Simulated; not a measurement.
In plane-wave PAW r²SCAN, Rh in the fcc (Cu type) structure (Fm-3m) relaxes to a = 3.800 Å. Rh has 12 nearest neighbours from 2.69 Å (cuboctahedral).

Electronic character: metallic (no gap). Gap from r²SCAN with spin–orbit coupling: none (metallic).

The bulk modulus is 282 GPa. The relaxed-ion elastic constants in GPa are C11 = 445, C12 = 200, C44 = 196. The elastic constants imply a Debye temperature near 499 K.

Measured, for comparison: a (Å) 3.794 [static lattice; 0 K; as given in Daniel Mejia-Rodriguez, S. B. Trickey, Physical review. B. (2018), arXiv:1807.09216] against 3.800; B₀ (GPa) 271 [static lattice; 0 K; as given in H. Levämäki, M. P. J. Punkkinen, K. Kokko et al., Physical Review B (2014), arXiv:1402.3671] against 282; C11 (GPa) 413 [temperature not stated; as given in Michael J. Mehl, Dimitrios A. Papaconstantopoulos, Physical review. B, Condensed matter (1996), arXiv:mtrl-th/9602003] against 445. The calculation is for a static lattice.

Symmetry was held in the r²SCAN relaxation. No spin polarisation was allowed. As this level gives no gap, shear constants depend on the k-mesh and smearing (Fermi–Dirac, 0.1 eV here). On the denser mesh and wider smearing of the elastic run this cell carries a stress of 0.4 GPa. Spin–orbit coupling is left out wherever it is not named.

Potentials: the earlier of the program's two PAW sets. The files were generated under PBE; for other functionals the program regenerates the frozen cores, and for LDA and PBEsol the local potential too.
